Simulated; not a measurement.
# Tert-butanol (C4H10O): single points with varied inputs, part 2 of 2

Gaussian basis; the settings change from run to run. The steps go on from the part before.

**7. revPBE/pcseg-2**

This run has a grid of angular degree 11.

Input file in.yaml:

```yaml
crystal:
  periodic: [false, false, false]
  atoms:
    - {symbol: C, position_ang: [-1.254383, 0.485464, 0.515845]}
    - {symbol: C, position_ang: [0.134154, 0.198266, -0.039333]}
    - {symbol: C, position_ang: [1.035779, -0.375183, 1.037960]}
    - {symbol: C, position_ang: [0.052221, -0.744503, -1.232352]}
    - {symbol: O, position_ang: [0.755618, 1.419980, -0.434421]}
    - {symbol: H, position_ang: [-1.189118, 1.187557, 1.349414]}
    - {symbol: H, position_ang: [-1.895675, 0.925359, -0.254466]}
    - {symbol: H, position_ang: [-1.737848, -0.429150, 0.867774]}
    - {symbol: H, position_ang: [1.114268, 0.322190, 1.874217]}
    - {symbol: H, position_ang: [2.037635, -0.545887, 0.639256]}
    - {symbol: H, position_ang: [0.641009, -1.323089, 1.409051]}
    - {symbol: H, position_ang: [-0.380750, -1.706825, -0.948469]}
    - {symbol: H, position_ang: [1.048330, -0.918840, -1.643932]}
    - {symbol: H, position_ang: [-0.575295, -0.317094, -2.020813]}
    - {symbol: H, position_ang: [0.214055, 1.821755, -1.119722]}
basis:
  gaussian: {orbitals: pcseg-2, final_grid: {core_spheres: 5, valence_spheres: 4, degree: 11}}
hamiltonian: {xc: {name: revPBE}}
output: {forces: true}
```

Launch:

```bash
$ dft run in.yaml --threads 4 --pin off --events-out ev --progress --plain --max-ram 10444MiB
```

Log:

```text
Functional definition: revPBE
  name "revPBE"
  cite "Zhang & Yang, Phys. Rev. Lett. 80, 890 (1998) doi:10.1103/PhysRevLett.80.890"
  cite "Perdew, Burke & Ernzerhof, Phys. Rev. Lett. 77, 3865 (1996) doi:10.1103/PhysRevLett.77.3865"
  parameter kappa = 1.245
  parameter beta = 0.06672455060314922
  exchange = pbe_x(kappa = kappa, mu = beta*pi^2/3)
  correlation = pbe_c(beta = beta)
1314 factors; their error is unknown
mean field evaluation 1: about -6339.2943 eV, gradient 9.4e1 eV
mean field evaluation 2: about -6289.2436 eV, gradient 1.7e2 eV
mean field evaluation 4: about -6358.6691 eV, gradient 1.5e1 eV
mean field evaluation 8: about -6359.0953 eV, gradient 2.1e0 eV
mean field evaluation 16: about -6359.0292 eV, gradient 4.7e-4 eV
mean field -6359.02918405 eV, -233.6900122091 hartree, gradient 7.0e-5 eV, S^2 0.000000; 0 other end points of the search recorded, 0 dependent functions left out
the calculation of the forces begins
reference -6359.02928223 eV, -233.6900158172 hartree; 21, 21 occupied and 269, 269 virtual orbitals, 1314 factors
Total energy: -6359.02928223 eV, -233.6900158172 hartree
Atom 0 at    -1.254383     0.485464     0.515845 Å, force    -0.187849     0.056157     0.135086 eV/Å
Atom 1 at     0.134154     0.198266    -0.039333 Å, force    -0.310933    -0.117650    -0.150275 eV/Å
Atom 2 at     1.035779    -0.375183     1.037960 Å, force     0.271355    -0.047893     0.237322 eV/Å
Atom 3 at     0.052221    -0.744503    -1.232352 Å, force     0.042911    -0.160998    -0.172474 eV/Å
Atom 4 at     0.755618     1.419980    -0.434421 Å, force     0.730818     0.492120     0.196564 eV/Å
Atom 5 at    -1.189118     1.187557     1.349414 Å, force    -0.015187     0.127380     0.177782 eV/Å
Atom 6 at    -1.895675     0.925359    -0.254466 Å, force    -0.226092     0.110135    -0.115359 eV/Å
Atom 7 at    -1.737848    -0.429150     0.867774 Å, force    -0.094779    -0.265600     0.105901 eV/Å
Atom 8 at     1.114268     0.322190     1.874217 Å, force     0.064470     0.083978     0.298554 eV/Å
Atom 9 at     2.037635    -0.545887     0.639256 Å, force     0.289374    -0.126582    -0.003653 eV/Å
Atom 10 at     0.641009    -1.323089     1.409051 Å, force    -0.197035    -0.161603    -0.034316 eV/Å
Atom 11 at    -0.380750    -1.706825    -0.948469 Å, force    -0.102951    -0.257769     0.116481 eV/Å
Atom 12 at     1.048330    -0.918840    -1.643932 Å, force     0.187834    -0.063500    -0.093001 eV/Å
Atom 13 at    -0.575295    -0.317094    -2.020813 Å, force    -0.130804     0.020193    -0.242678 eV/Å
Atom 14 at     0.214055     1.821755    -1.119722 Å, force    -0.321131     0.311631    -0.455933 eV/Å
Dipole moment:    -0.260458    -0.129754    -0.102712 e Å
```

Wall time 1.9 s (4 threads of Arm Neoverse V1, shared host); peak memory 0.53 GiB.

Largest force 0.903 eV/Å, dipole 1.48 D.

**8. B3LYP5/ANO-RCC-VTZP**

Options: charge +1, multiplicity 2, density fitting with def2-universal-jkfit, a point charge of 2.00 e beside it, relativity set to none.

Changes to in.yaml since step 7:

```diff
@@ -19,4 +19,6 @@
 basis:
-  gaussian: {orbitals: pcseg-2, final_grid: {core_spheres: 5, valence_spheres: 4, degree: 11}}
-hamiltonian: {xc: {name: revPBE}}
+  gaussian: {orbitals: ANO-RCC-VTZP, fitting: {mean_field: def2-universal-jkfit}, point_charges: [{charge: 2.00, position_ang: [6.211, -0.620, -0.748]}]}
+total_charge: 1
+magnetization: {spin_polarized: true, initial_magnetization: 1}
+hamiltonian: {xc: {name: B3LYP5}, pseudopotentials: {relativity: none}}
 output: {forces: true}
```

Launched as before.

Log:

```text
Functional definition: B3LYP5
  name "B3LYP5"
  cite "Stephens, Devlin, Chabalowski & Frisch, J. Phys. Chem. 98, 11623 (1994) doi:10.1021/j100096a001"
  cite "Becke, Phys. Rev. A 38, 3098 (1988) doi:10.1103/PhysRevA.38.3098"
  cite "Lee, Yang & Parr, Phys. Rev. B 37, 785 (1988) doi:10.1103/PhysRevB.37.785"
  cite "Vosko, Wilk & Nusair, Can. J. Phys. 58, 1200 (1980) doi:10.1139/p80-159"
  parameter a0 = 0.2
  parameter ax = 0.72
  parameter ac = 0.81
  exchange = (1 - a0 - ax)*slater_x + ax*b88_x + a0*exact_x
  correlation = (1 - ac)*vwn5_c + ac*lyp_c
557 factors; integrals over basis functions are off by at most 4.9e-1 eV
mean field evaluation 1: about -6324.7358 eV, gradient 6.4e1 eV
mean field evaluation 2: about -6313.7822 eV, gradient 7.7e1 eV
mean field evaluation 4: about -6342.8159 eV, gradient 8.3e0 eV
mean field evaluation 8: about -6343.0605 eV, gradient 3.6e-1 eV
mean field evaluation 16: about -6343.0629 eV, gradient 3.0e-3 eV
mean field evaluation 32: about -6342.8402 eV, gradient 1.4e0 eV
mean field -6343.06287160 eV, -233.1032610487 hartree, gradient 3.0e-5 eV, S^2 0.753999; 2 other end points of the search recorded, 0 dependent functions left out
the calculation of the forces begins
reference -6343.06315700 eV, -233.1032715371 hartree; 21, 20 occupied and 269, 270 virtual orbitals, 557 factors
WARN: the results are in doubt because the basis set is contracted for relativity, which is off
Total energy: -6343.06315700 eV, -233.1032715371 hartree
Atom 0 at    -1.254383     0.485464     0.515845 Å, force    -2.203540     1.010604    -0.045092 eV/Å
Atom 1 at     0.134154     0.198266    -0.039333 Å, force     2.797456     0.286106     1.962603 eV/Å
Atom 2 at     1.035779    -0.375183     1.037960 Å, force    -0.013212    -0.057683     0.279314 eV/Å
Atom 3 at     0.052221    -0.744503    -1.232352 Å, force    -0.613122    -0.481861    -2.130603 eV/Å
Atom 4 at     0.755618     1.419980    -0.434421 Å, force    -0.630892    -1.391010     0.378363 eV/Å
Atom 5 at    -1.189118     1.187557     1.349414 Å, force     0.249533     0.002887    -0.097631 eV/Å
Atom 6 at    -1.895675     0.925359    -0.254466 Å, force    -0.057169    -0.060264     0.138830 eV/Å
Atom 7 at    -1.737848    -0.429150     0.867774 Å, force     0.377811    -0.233937    -0.239436 eV/Å
Atom 8 at     1.114268     0.322190     1.874217 Å, force     0.015002    -0.084368     0.022152 eV/Å
Atom 9 at     2.037635    -0.545887     0.639256 Å, force     0.032432    -0.050084     0.002887 eV/Å
Atom 10 at     0.641009    -1.323089     1.409051 Å, force     0.051529     0.123973    -0.047570 eV/Å
Atom 11 at    -0.380750    -1.706825    -0.948469 Å, force    -0.075793     0.263537     0.369874 eV/Å
Atom 12 at     1.048330    -0.918840    -1.643932 Å, force    -0.032106     0.142576     0.145649 eV/Å
Atom 13 at    -0.575295    -0.317094    -2.020813 Å, force     0.049046    -0.157900     0.014004 eV/Å
Atom 14 at     0.214055     1.821755    -1.119722 Å, force    -0.495395     0.749300    -0.727400 eV/Å
Dipole moment:    -0.679030     0.144578    -0.215533 e Å
In doubt: the basis set is contracted for relativity, which is off
```

Run time: 15 s. Hardware: 4 threads of Arm Neoverse V1, shared host; peak memory 0.77 GiB.

Largest force 3.429 eV/Å, ⟨S²⟩ 0.754. The log holds a warning on this run.

**9. SVWN5/ANO-RCC-VTZP**

This run has multiplicity 3, atoms shaken by 0.08 Å, a point charge of 1.00 e beside it.

Input file in.yaml:

```yaml
crystal:
  periodic: [false, false, false]
  atoms:
    - {symbol: C, position_ang: [-1.325729, 0.431894, 0.415484]}
    - {symbol: C, position_ang: [0.103127, 0.289913, -0.021848]}
    - {symbol: C, position_ang: [1.008997, -0.310354, 1.104666]}
    - {symbol: C, position_ang: [0.074054, -0.770143, -1.399179]}
    - {symbol: O, position_ang: [0.761581, 1.430471, -0.435789]}
    - {symbol: H, position_ang: [-1.173528, 1.108304, 1.387581]}
    - {symbol: H, position_ang: [-1.943352, 0.817274, -0.238413]}
    - {symbol: H, position_ang: [-1.662651, -0.391513, 0.941948]}
    - {symbol: H, position_ang: [1.055262, 0.389800, 1.926666]}
    - {symbol: H, position_ang: [1.978847, -0.480054, 0.781481]}
    - {symbol: H, position_ang: [0.727944, -1.317299, 1.318858]}
    - {symbol: H, position_ang: [-0.352823, -1.734361, -0.965242]}
    - {symbol: H, position_ang: [1.044140, -0.908022, -1.627428]}
    - {symbol: H, position_ang: [-0.430534, -0.434018, -2.042029]}
    - {symbol: H, position_ang: [0.246664, 1.729558, -1.080766]}
basis:
  gaussian: {orbitals: ANO-RCC-VTZP, point_charges: [{charge: 1.00, position_ang: [6.821, -0.240, -0.788]}]}
magnetization: {spin_polarized: true, initial_magnetization: 2}
hamiltonian: {xc: {name: SVWN5}}
output: {forces: true}
```

The command is unchanged.

Log:

```text
Functional definition: SVWN5
  name "SVWN5"
  cite "Dirac, Proc. Camb. Phil. Soc. 26, 376 (1930) doi:10.1017/S0305004100016108"
  cite "Slater, Phys. Rev. 81, 385 (1951) doi:10.1103/PhysRev.81.385"
  cite "Vosko, Wilk & Nusair, Can. J. Phys. 58, 1200 (1980) doi:10.1139/p80-159"
  exchange = slater_x
  correlation = vwn5_c
1654 factors; their error is unknown
mean field evaluation 1: about -6274.0490 eV, gradient 7.3e1 eV
mean field evaluation 2: about -6204.2472 eV, gradient 1.3e2 eV
mean field evaluation 4: about -6297.2569 eV, gradient 2.8e1 eV
mean field evaluation 8: about -6300.4614 eV, gradient 5.4e-1 eV
mean field evaluation 16: about -6300.4147 eV, gradient 2.7e-3 eV
mean field evaluation 32: about -6297.7422 eV, gradient 1.0e1 eV
mean field evaluation 64: about -6299.9366 eV, gradient 6.6e0 eV
mean field -6300.41472239 eV, -231.5359704734 hartree, gradient 1.9e-5 eV, S^2 2.001024; 4 other end points of the search recorded, 0 dependent functions left out
the calculation of the forces begins
reference -6300.41478498 eV, -231.5359727734 hartree; 22, 20 occupied and 268, 270 virtual orbitals, 1654 factors
Total energy: -6300.41478498 eV, -231.5359727734 hartree
Relativity: scalar
Atom 0 at    -1.325729     0.431894     0.415484 Å, force     4.423506     1.077681     4.205671 eV/Å
Atom 1 at     0.103127     0.289913    -0.021848 Å, force     2.705985    -0.517954     2.232151 eV/Å
Atom 2 at     1.008997    -0.310354     1.104666 Å, force    -2.476438     0.641740    -1.742214 eV/Å
Atom 3 at     0.074054    -0.770143    -1.399179 Å, force     3.594605    -5.274906    11.205919 eV/Å
Atom 4 at     0.761581     1.430471    -0.435789 Å, force     2.992145    -4.140369     4.738975 eV/Å
Atom 5 at    -1.173528     1.108304     1.387581 Å, force    -0.297449    -0.421354    -1.850126 eV/Å
Atom 6 at    -1.943352     0.817274    -0.238413 Å, force    -3.523958     2.169808    -3.467996 eV/Å
Atom 7 at    -1.662651    -0.391513     0.941948 Å, force    -0.861234    -2.642099     0.467320 eV/Å
Atom 8 at     1.055262     0.389800     1.926666 Å, force    -0.146009     0.182061     0.599944 eV/Å
Atom 9 at     1.978847    -0.480054     0.781481 Å, force     2.540581     0.216262    -1.188334 eV/Å
Atom 10 at     0.727944    -1.317299     1.318858 Å, force    -0.920041    -0.945517     0.784531 eV/Å
Atom 11 at    -0.352823    -1.734361    -0.965242 Å, force     0.215329     0.955870    -0.024690 eV/Å
Atom 12 at     1.044140    -0.908022    -1.627428 Å, force     3.858771    -0.218386    -0.790262 eV/Å
Atom 13 at    -0.430534    -0.434018    -2.042029 Å, force    -7.568691     5.328286    -9.455615 eV/Å
Atom 14 at     0.246664     1.729558    -1.080766 Å, force    -4.244922     3.600394    -5.781521 eV/Å
Dipole moment:    -1.921119     0.101674     0.169642 e Å
```

It took 16 s on 4 threads of Arm Neoverse V1, shared host; peak memory 1.1 GiB.

Largest force 13.232 eV/Å, dipole 9.28 D, ⟨S²⟩ 2.001.

**10. revPBE/6-31G**

This run has charge -1, multiplicity 2.

Input file in.yaml:

```yaml
crystal:
  periodic: [false, false, false]
  atoms:
    - {symbol: C, position_ang: [-1.254383, 0.485464, 0.515845]}
    - {symbol: C, position_ang: [0.134154, 0.198266, -0.039333]}
    - {symbol: C, position_ang: [1.035779, -0.375183, 1.037960]}
    - {symbol: C, position_ang: [0.052221, -0.744503, -1.232352]}
    - {symbol: O, position_ang: [0.755618, 1.419980, -0.434421]}
    - {symbol: H, position_ang: [-1.189118, 1.187557, 1.349414]}
    - {symbol: H, position_ang: [-1.895675, 0.925359, -0.254466]}
    - {symbol: H, position_ang: [-1.737848, -0.429150, 0.867774]}
    - {symbol: H, position_ang: [1.114268, 0.322190, 1.874217]}
    - {symbol: H, position_ang: [2.037635, -0.545887, 0.639256]}
    - {symbol: H, position_ang: [0.641009, -1.323089, 1.409051]}
    - {symbol: H, position_ang: [-0.380750, -1.706825, -0.948469]}
    - {symbol: H, position_ang: [1.048330, -0.918840, -1.643932]}
    - {symbol: H, position_ang: [-0.575295, -0.317094, -2.020813]}
    - {symbol: H, position_ang: [0.214055, 1.821755, -1.119722]}
basis:
  gaussian: {orbitals: 6-31G}
total_charge: -1
magnetization: {spin_polarized: true, initial_magnetization: 1}
hamiltonian: {xc: {name: revPBE}}
```

The command is unchanged.

Log:

```text
Functional definition: revPBE
  name "revPBE"
  cite "Zhang & Yang, Phys. Rev. Lett. 80, 890 (1998) doi:10.1103/PhysRevLett.80.890"
  cite "Perdew, Burke & Ernzerhof, Phys. Rev. Lett. 77, 3865 (1996) doi:10.1103/PhysRevLett.77.3865"
  parameter kappa = 1.245
  parameter beta = 0.06672455060314922
  exchange = pbe_x(kappa = kappa, mu = beta*pi^2/3)
  correlation = pbe_c(beta = beta)
903 factors; integrals over basis functions are off by at most 2.1e-4 eV
mean field evaluation 1: about -6345.0931 eV, gradient 3.5e1 eV
mean field evaluation 2: about -6338.3995 eV, gradient 4.9e1 eV
mean field evaluation 4: about -6350.9428 eV, gradient 5.6e0 eV
mean field evaluation 8: about -6351.0790 eV, gradient 1.4e-1 eV
mean field evaluation 16: about -6351.0791 eV, gradient 8.6e-5 eV
mean field -6351.07906872 eV, -233.3978508594 hartree, gradient 8.6e-5 eV, S^2 0.750932; 1 other end points of the search recorded, 0 dependent functions left out
reference -6351.07911054 eV, -233.3978523963 hartree; 22, 21 occupied and 43, 44 virtual orbitals, 903 factors
Total energy: -6351.07911054 eV, -233.3978523963 hartree
```

Run time: 1.4 s. Hardware: 4 threads of Arm Neoverse V1, shared host; peak memory 0.53 GiB.

⟨S²⟩ 0.751.

**11. The runs in one table**

| level | charge | multiplicity | geometry | functions | energy (eV) | time |
| --- | --- | --- | --- | --- | --- | --- |
| r2SCAN/aug-cc-pVDZ | 0 | 3 | relaxed, point charge | 205 | -6350.840 | 2.5 min |
| HSE06/def2-TZVPD | 0 | 1 | relaxed | 278 | -6353.171 | 6.5 s |
| PBE-QIDH/ANO-RCC-VTZP | 0 | 1 | shaken | 290 | -6355.765 | 8.5 s |
| r2SCAN/cc-pVTZ | 0 | 1 | shaken | 290 | -6353.860 | 6 s |
| B97M-V/aug-cc-pVTZ | 0 | 1 | shaken | 460 | -6359.760 | 26 s |
| revPBE/pcseg-2 | 0 | 1 | relaxed | 290 | -6359.029 | 1.9 s |
| B3LYP5/ANO-RCC-VTZP | 1 | 2 | relaxed, point charge | 290 | -6343.063 | 15 s |
| SVWN5/ANO-RCC-VTZP | 0 | 3 | shaken, point charge | 290 | -6300.415 | 16 s |
| revPBE/6-31G | -1 | 2 | relaxed | 65 | -6351.079 | 1.4 s |

**12. Results**

What follows sums up all 2 parts.

```
                                         quantity                        value
                                             runs                            9
                                         quickest          revPBE/6-31G, 1.4 s
                                          slowest  r2SCAN/aug-cc-pVDZ, 2.5 min
spread of total energies, same state and geometry                       5.9 eV
                  dipole, same state and geometry               1.48 to 1.57 D
```

In words: Run time spans a factor of 111, from revPBE/6-31G to r2SCAN/aug-cc-pVDZ. The jobs differ in tasks and options as well as level. At the PBE0-D4/def2-TZVP geometry and in the same state, runs without warnings or point charges leave forces up to 0.90 eV/Å (revPBE/pcseg-2), against 14.8 eV/Å where the atoms were moved.
